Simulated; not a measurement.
## SnO₂, first-principles data

SnO2:
```yaml
crystal:
  lattice:
    - [4.76854, 0.00000, 0.00000]
    - [0.00000, 4.76854, 0.00000]
    - [0.00000, 0.00000, 3.21139]
  atoms:
    - { symbol: Sn, position: [0.00000, 0.00000, 0.00000] }
    - { symbol: Sn, position: [0.50000, 0.50000, 0.50000] }
    - { symbol: O, position: [0.80630, 0.80630, 0.50000] }
    - { symbol: O, position: [0.19370, 0.19370, 0.50000] }
    - { symbol: O, position: [0.30630, 0.69370, 0.00000] }
    - { symbol: O, position: [0.69370, 0.30630, 0.00000] }
```

Space group P4_2/mnm (No. 136), rutile; conventional cell a = b = 4.769 Å, c = 3.211 Å, α = β = γ = 90.00°.

Method: PBEsol in a plane-wave PAW code. Geometry: relaxed at this level of theory. Other levels are named where they apply.

### Cell and energy

```json
{
  "volume_per_atom": "12.17 Å³",
  "density": "6.85 g/cm³",
  "Formation energy from the elements (no fitted shifts)": "-1.68 eV/atom"
}
```

### Electronic structure

```json
{
  "band_gap": "0.92 eV (direct)",
  "valence_band_maximum": "at Γ",
  "conduction_band_minimum": "at Γ",
  "electron_effective_mass": "0.17, 0.19, 0.19 mₑ (principal values)",
  "Electron effective mass with spin–orbit coupling": "0.17, 0.19, 0.19 mₑ (principal values)",
  "hole_effective_mass": "1.3, 1.3, 1.7 mₑ (principal values)",
  "Hole effective mass with spin–orbit coupling": "1.3, 1.3, 1.7 mₑ (principal values)",
  "HSE06 gap on the PBEsol cell": "2.76 eV",
  "Gap with spin–orbit coupling": "0.93 eV"
}
```

### Mechanics

```json
{
 "Bulk modulus (Birch–Murnaghan fit)": "184 GPa",
 "Pressure derivative B′": "5.4",
 "Elastic constants (relaxed ions, GPa)": "C11 = 229, C12 = 161, C13 = 143, C33 = 404, C44 = 89.4, C66 = 191",
 "mechanical_stability": "stable (all eigenvalues of C positive)",
 "hill_bulk_and_shear_moduli": "191 and 88.2 GPa",
 "Young's modulus": "229 GPa",
 "Poisson's ratio": "0.30",
 "debye_temperature_from_the_elastic_constants": "519 K"
}
```

### Dielectric response

```json
{
  "Electronic dielectric constant ε∞ (DFPT)": "4.60 (xx = yy), 4.91 (zz)",
  "Static dielectric constant ε0 (ions relaxed, cell fixed)": "13.5 (xx = yy), 10.4 (zz)",
  "Born charges (a third of the trace)": "Sn +4.27, O -2.14 e"
}
```

### Phonons

```json
{
 "Highest zone-centre frequency (without LO–TO term)": "732 cm⁻¹",
 "zone_centre_stability": "no imaginary mode at Γ",
 "dynamical_stability_on_the_path": "stable (no imaginary branch)",
 "zero_point_energy": "68.5 meV/atom",
 "Vibrational entropy at 300 K": "18.7 J/(K·mol of atoms)"
}
```

Measured values beside these (the calculation is for a static lattice, so differences also hold thermal and zero-point effects unless the basis says static lattice):

| quantity | measured | PBEsol | basis and source |
|---|---|---|---|
| a (Å) | 4.737 | 4.769 | room temperature; as given in Zenji Hiroi, Progress in Solid State Chemistry (2015), arXiv:1503.02262 |
| c (Å) | 3.186 | 3.211 | room temperature; as given in Zenji Hiroi, Progress in Solid State Chemistry (2015), arXiv:1503.02262 |
| ε∞ | 4.06 | 4.70 | temperature not stated; as given in Jiangang He, Cesare Franchini, Journal of Physics Condensed Matter (2017), arXiv:1706.08159 |
| K_Hill (GPa) | 212 | 191 | temperature not stated; as given in Cormac Toher, Corey Oses, Jose J. Plata et al., Physical Review Materials (2017), arXiv:1611.05714 |
| C11 (GPa) | 262 | 229 | temperature not stated; as given in arXiv:1811.08464 |
| C12 (GPa) | 177 | 161 | temperature not stated; as given in arXiv:1811.08464 |
| C13 (GPa) | 156 | 143 | temperature not stated; as given in arXiv:1811.08464 |
| C33 (GPa) | 450 | 404 | temperature not stated; as given in arXiv:1811.08464 |
| C44 (GPa) | 103 | 89.4 | temperature not stated; as given in arXiv:1811.08464 |

Symmetry was held in the PBEsol relaxation. The references are the lowest solids computed at this level, not always the standard phases (solids in place of the gases). Scalar-relativistic: spin–orbit coupling is off unless named, which matters more the heavier the elements.

Potentials: the earlier of the program's two PAW sets. The files were generated under PBE; for other functionals the program regenerates the frozen cores, and for LDA and PBEsol the local potential too.
